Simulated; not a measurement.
# C₂H₄N₂: one molecule under many settings

Aim: run C₂H₄N₂ under a spread of inputs, and see what each costs and gives.

Method: the settings change from run to run; program: unnamed code, Gaussian basis.

1 further run of the same task is left out (it didn't finish).

## Step 1: The geometry

The structure was relaxed beforehand with PBE0-D4 in a triple-zeta def2 set.

SMILES `N=CC=N`, 8 atoms, charge 0, spin multiplicity 1.

Atoms are counted from 1 here; the program's logs count them from 0.

Bond lengths: N1–C2 1.263 Å, N1–H5 1.019 Å, C2–C3 1.487 Å, C2–H6 1.098 Å, C3–N4 1.263 Å, C3–H7 1.098 Å, N4–H8 1.019 Å. Angles: C2–N1–H5 110.6°, N1–C2–C3 122.4°, N1–C2–H6 123.5°, C3–C2–H6 114.2°, C2–C3–N4 122.4°, C2–C3–H7 114.2°, N4–C3–H7 123.5°, C3–N4–H8 110.6°.

## Step 2: BHLYP/cc-pVTZ

Options: density fitting with def2-universal-jkfit, D4 dispersion, the search for lower states set to full.

Input file in.yaml:

```yaml
crystal:
  periodic: [false, false, false]
  atoms:
    - {symbol: N, position_ang: [-1.225786, 0.971381, -0.482881]}
    - {symbol: C, position_ang: [-0.022904, 0.754598, -0.164122]}
    - {symbol: C, position_ang: [0.469469, -0.596787, 0.213754]}
    - {symbol: N, position_ang: [-0.285574, -1.609122, 0.238589]}
    - {symbol: H, position_ang: [-1.364608, 1.956017, -0.707684]}
    - {symbol: H, position_ang: [0.747580, 1.536669, -0.140373]}
    - {symbol: H, position_ang: [1.537638, -0.631773, 0.466015]}
    - {symbol: H, position_ang: [0.236383, -2.438083, 0.520902]}
basis:
  gaussian: {orbitals: cc-pVTZ, fitting: {mean_field: def2-universal-jkfit}}
hamiltonian: {xc: {name: BHLYP}, dispersion: d4}
scf: {lower_state_search: full}
output: {forces: true}
```

Command:

```sh
$ dft run in.yaml --threads 2 --pin off --events-out ev --progress --plain --max-ram 4352MiB
```

Standard output, cut to the lines that bear on the results:

```text
Functional definition: BHLYP
  name "BHLYP"
  cite "Becke, J. Chem. Phys. 98, 1372 (1993) doi:10.1063/1.464304"
  cite "Becke, Phys. Rev. A 38, 3098 (1988) doi:10.1103/PhysRevA.38.3098"
  cite "Lee, Yang & Parr, Phys. Rev. B 37, 785 (1988) doi:10.1103/PhysRevB.37.785"
[...]
376 factors; integrals over basis functions are off by at most 9.4e-1 eV
[...]
mean field -5116.28780791 eV, -188.0201089961 hartree, gradient 7.2e-5 eV, S^2 0.000000; 0 other end points of the search recorded, 0 dependent functions left out
[...]
reference -5116.28795776 eV, -188.0201145032 hartree; 15, 15 occupied and 161, 161 virtual orbitals, 376 factors
Total energy: -5116.41703620 eV, -188.0248580483 hartree
Atom 0 at    -1.225786     0.971381    -0.482881 Å, force     0.700250     0.331623     0.095862 eV/Å
Atom 1 at    -0.022904     0.754598    -0.164122 Å, force    -0.418763     0.248118    -0.144684 eV/Å
Atom 2 at     0.469469    -0.596787     0.213754 Å, force    -0.153251    -0.480586     0.058790 eV/Å
Atom 3 at    -0.285574    -1.609122     0.238589 Å, force     0.730147     0.249613     0.118871 eV/Å
Atom 4 at    -1.364608     1.956017    -0.707684 Å, force     0.060018    -0.433022     0.098611 eV/Å
Atom 5 at     0.747580     1.536669    -0.140373 Å, force    -0.301425    -0.256752    -0.018958 eV/Å
Atom 6 at     1.537638    -0.631773     0.466015 Å, force    -0.386662    -0.022824    -0.084323 eV/Å
Atom 7 at     0.236383    -2.438083     0.520902 Å, force    -0.230314     0.363830    -0.124169 eV/Å
Dipole moment:     0.674814     0.274192     0.101300 e Å
```

It took 1.4 s on 2 threads of Arm Neoverse V2, shared host.

Largest force 0.781 eV/Å, dipole 3.53 D.

## Step 3: revPBE0/cc-pVDZ

This run has atoms shaken by 0.08 Å, D3(BJ) with three-body dispersion.

Input file in.yaml:

```yaml
crystal:
  periodic: [false, false, false]
  atoms:
    - {symbol: N, position_ang: [-1.130879, 0.899489, -0.575838]}
    - {symbol: C, position_ang: [-0.121517, 0.768434, -0.243196]}
    - {symbol: C, position_ang: [0.491827, -0.583944, 0.226833]}
    - {symbol: N, position_ang: [-0.240539, -1.526020, 0.153934]}
    - {symbol: H, position_ang: [-1.381166, 2.002635, -0.755696]}
    - {symbol: H, position_ang: [0.702639, 1.608614, -0.018358]}
    - {symbol: H, position_ang: [1.582545, -0.634046, 0.420004]}
    - {symbol: H, position_ang: [0.224173, -2.476093, 0.541612]}
basis:
  gaussian: {orbitals: cc-pVDZ}
hamiltonian: {xc: {name: revPBE0}, dispersion: d3bjatm}
output: {forces: true}
```

Launched as before.

Standard output, cut to the lines that bear on the results:

```text
Functional definition: revPBE0
  name "revPBE0"
  cite "Zhang & Yang, Phys. Rev. Lett. 80, 890 (1998) doi:10.1103/PhysRevLett.80.890"
  cite "Adamo & Barone, J. Chem. Phys. 110, 6158 (1999) doi:10.1063/1.478522"
  cite "Perdew, Burke & Ernzerhof, Phys. Rev. Lett. 77, 3865 (1996) doi:10.1103/PhysRevLett.77.3865"
[...]
710 factors; integrals over basis functions are off by at most 1.2e-3 eV
[...]
mean field -5112.55369665 eV, -187.8828829384 hartree, gradient 2.0e-5 eV, S^2 0.000000; 0 other end points of the search recorded, 0 dependent functions left out
[...]
reference -5112.55372249 eV, -187.8828838881 hartree; 15, 15 occupied and 61, 61 virtual orbitals, 710 factors
Total energy: -5112.85201724 eV, -187.8938460179 hartree
Atom 0 at    -1.130879     0.899489    -0.575838 Å, force   -25.287546     6.816532    -8.784220 eV/Å
Atom 1 at    -0.121517     0.768434    -0.243196 Å, force    26.736503    -2.119809     9.578898 eV/Å
Atom 2 at     0.491827    -0.583944     0.226833 Å, force     3.317571     4.793258    -1.165902 eV/Å
Atom 3 at    -0.240539    -1.526020     0.153934 Å, force    -3.051947    -8.088081     1.399229 eV/Å
Atom 4 at    -1.381166     2.002635    -0.755696 Å, force     0.395669    -3.417483     0.298521 eV/Å
Atom 5 at     0.702639     1.608614    -0.018358 Å, force    -1.030713    -0.949343    -0.512345 eV/Å
Atom 6 at     1.582545    -0.634046     0.420004 Å, force    -0.050908     0.488420     0.425795 eV/Å
Atom 7 at     0.224173    -2.476093     0.541612 Å, force    -1.028630     2.476506    -1.239976 eV/Å
Dipole moment:     0.423660     0.205787     0.118860 e Å
```

It took 0.9 s on 2 threads of Arm Neoverse V2, shared host.

Largest force 28.480 eV/Å, dipole 2.33 D.

## Step 4: HSE06/def2-TZVPP

Set apart from the defaults: unrestricted orbitals, D3(BJ) with three-body dispersion.

Input file in.yaml:

```yaml
crystal:
  periodic: [false, false, false]
  atoms:
    - {symbol: N, position_ang: [-1.225786, 0.971381, -0.482881]}
    - {symbol: C, position_ang: [-0.022904, 0.754598, -0.164122]}
    - {symbol: C, position_ang: [0.469469, -0.596787, 0.213754]}
    - {symbol: N, position_ang: [-0.285574, -1.609122, 0.238589]}
    - {symbol: H, position_ang: [-1.364608, 1.956017, -0.707684]}
    - {symbol: H, position_ang: [0.747580, 1.536669, -0.140373]}
    - {symbol: H, position_ang: [1.537638, -0.631773, 0.466015]}
    - {symbol: H, position_ang: [0.236383, -2.438083, 0.520902]}
basis:
  gaussian: {orbitals: def2-TZVPP}
magnetization: {spin_polarized: true, initial_magnetization: 0}
hamiltonian: {xc: {name: HSE06}, dispersion: d3bjatm}
```

Launched as before.

Standard output, cut to the lines that bear on the results:

```text
Functional definition: HSE06
  name "HSE06"
  cite "Heyd, Scuseria & Ernzerhof, J. Chem. Phys. 118, 8207 (2003) doi:10.1063/1.1564060"
  cite "Krukau, Vydrov, Izmaylov & Scuseria, J. Chem. Phys. 125, 224106 (2006) doi:10.1063/1.2404663"
  cite "Heyd & Scuseria, J. Chem. Phys. 120, 7274 (2004) doi:10.1063/1.1668634"
  cite "Ernzerhof & Perdew, J. Chem. Phys. 109, 3313 (1998) doi:10.1063/1.476928"
  cite "Perdew, Burke & Ernzerhof, Phys. Rev. Lett. 77, 3865 (1996) doi:10.1103/PhysRevLett.77.3865"
  parent pbe
[...]
  # The whole range is PBE's own exchange, as in plane waves. The composition of these papers is wPBEh.
[...]
906 factors; their error is unknown
89 factors; integrals over basis functions are off by at most 5.0e-7 eV
[...]
mean field -5113.27234696 eV, -187.9092928502 hartree, gradient 3.1e-6 eV, S^2 0.000000; 0 other end points of the search recorded, 0 dependent functions left out
reference -5113.27237974 eV, -187.9092940550 hartree; 15, 15 occupied and 165, 165 virtual orbitals, 906 factors
Total energy: -5113.35008226 eV, -187.9121495698 hartree
```

Wall time 3.3 s (2 threads of Arm Neoverse V2, shared host); peak memory 0.38 GiB.

⟨S²⟩ 0.000.

## Step 5: revPBE0/cc-pVTZ

Options: D3(BJ) with three-body dispersion.

in.yaml: that of step 4 with these lines changed.

```diff
@@ -12,4 +12,3 @@
 basis:
-  gaussian: {orbitals: def2-TZVPP}
-magnetization: {spin_polarized: true, initial_magnetization: 0}
-hamiltonian: {xc: {name: HSE06}, dispersion: d3bjatm}
+  gaussian: {orbitals: cc-pVTZ}
+hamiltonian: {xc: {name: revPBE0}, dispersion: d3bjatm}
```

Launched as before.

Standard output:

```text
Functional definition: revPBE0
  name "revPBE0"
  cite "Zhang & Yang, Phys. Rev. Lett. 80, 890 (1998) doi:10.1103/PhysRevLett.80.890"
  cite "Adamo & Barone, J. Chem. Phys. 110, 6158 (1999) doi:10.1063/1.478522"
  cite "Perdew, Burke & Ernzerhof, Phys. Rev. Lett. 77, 3865 (1996) doi:10.1103/PhysRevLett.77.3865"
  parameter a = 0.25
  parameter kappa = 1.245
  parameter beta = 0.06672455060314922
  exchange = (1 - a)*pbe_x(kappa = kappa, mu = beta*pi^2/3) + a*exact_x
  correlation = pbe_c(beta = beta)
942 factors; their error is unknown
mean field evaluation 1: about -5110.7819 eV, gradient 5.6e1 eV
mean field evaluation 2: about -5104.6889 eV, gradient 7.6e1 eV
mean field evaluation 4: about -5116.9945 eV, gradient 4.4e0 eV
mean field evaluation 8: about -5117.0369 eV, gradient 1.6e-2 eV
mean field -5117.03136060 eV, -188.0474340537 hartree, gradient 8.9e-5 eV, S^2 0.000000; 0 other end points of the search recorded, 0 dependent functions left out
reference -5117.03139144 eV, -188.0474351870 hartree; 15, 15 occupied and 161, 161 virtual orbitals, 942 factors
Total energy: -5117.32731989 eV, -188.0583103571 hartree
```

Wall time 1.6 s (2 threads of Arm Neoverse V2, shared host); peak memory 0.31 GiB.

## Step 6: rPW86-PBE/aug-pcseg-2

This run has multiplicity 3, atoms shaken by 0.03 Å, D3(BJ) dispersion, high accuracy.

Input file in.yaml:

```yaml
crystal:
  periodic: [false, false, false]
  atoms:
    - {symbol: N, position_ang: [-1.260987, 0.980053, -0.482863]}
    - {symbol: C, position_ang: [-0.065105, 0.755368, -0.176741]}
    - {symbol: C, position_ang: [0.467053, -0.585706, 0.228410]}
    - {symbol: N, position_ang: [-0.261536, -1.609882, 0.233345]}
    - {symbol: H, position_ang: [-1.376088, 1.977725, -0.677315]}
    - {symbol: H, position_ang: [0.734362, 1.571392, -0.114456]}
    - {symbol: H, position_ang: [1.560126, -0.652043, 0.442619]}
    - {symbol: H, position_ang: [0.190688, -2.480396, 0.516968]}
basis:
  gaussian: {orbitals: aug-pcseg-2}
magnetization: {spin_polarized: true, initial_magnetization: 2}
hamiltonian: {xc: {name: rPW86-PBE}, dispersion: d3bj}
accuracy: high
output: {forces: true}
```

Launched as before.

Standard output, cut to the lines that bear on the results:

```text
Functional definition: rPW86-PBE
  name "rPW86-PBE"
  cite "Murray, Lee & Langreth, J. Chem. Theory Comput. 5, 2754 (2009) doi:10.1021/ct900365q"
  cite "Perdew, Burke & Ernzerhof, Phys. Rev. Lett. 77, 3865 (1996) doi:10.1103/PhysRevLett.77.3865"
  parent pbe
[...]
4158 factors; integrals over basis functions are off by at most 3.3e-9 eV
[...]
mean field -5127.80764266 eV, -188.4434551148 hartree, gradient 1.9e-8 eV, S^2 2.004524; 7 other end points of the search recorded, 0 dependent functions left out
[...]
reference -5127.80766187 eV, -188.4434558210 hartree; 16, 14 occupied and 260, 262 virtual orbitals, 4158 factors
Total energy: -5127.93750446 eV, -188.4482274479 hartree
Atom 0 at    -1.260987     0.980053    -0.482863 Å, force    -1.530264     1.757809    -0.681182 eV/Å
Atom 1 at    -0.065105     0.755368    -0.176741 Å, force     3.706683    -1.062844     1.294204 eV/Å
Atom 2 at     0.467053    -0.585706     0.228410 Å, force     0.858356     3.055665    -0.597587 eV/Å
Atom 3 at    -0.261536    -1.609882     0.233345 Å, force     0.035096    -2.657082     0.513701 eV/Å
Atom 4 at    -1.376088     1.977725    -0.677315 Å, force    -0.871325    -0.164028    -0.194865 eV/Å
Atom 5 at     0.734362     1.571392    -0.114456 Å, force    -0.863721    -0.892717    -0.111633 eV/Å
Atom 6 at     1.560126    -0.652043     0.442619 Å, force    -0.592794     0.255342    -0.126988 eV/Å
Atom 7 at     0.190688    -2.480396     0.516968 Å, force    -0.742032    -0.292145    -0.095649 eV/Å
Dipole moment:     0.499847     0.098681     0.103679 e Å
```

It took 3 min on 2 threads of Arm Neoverse V2, shared host; peak memory 2.6 GiB.

Largest force 4.067 eV/Å, dipole 2.50 D, ⟨S²⟩ 2.005.

(Part 1 of 2 ends here.)
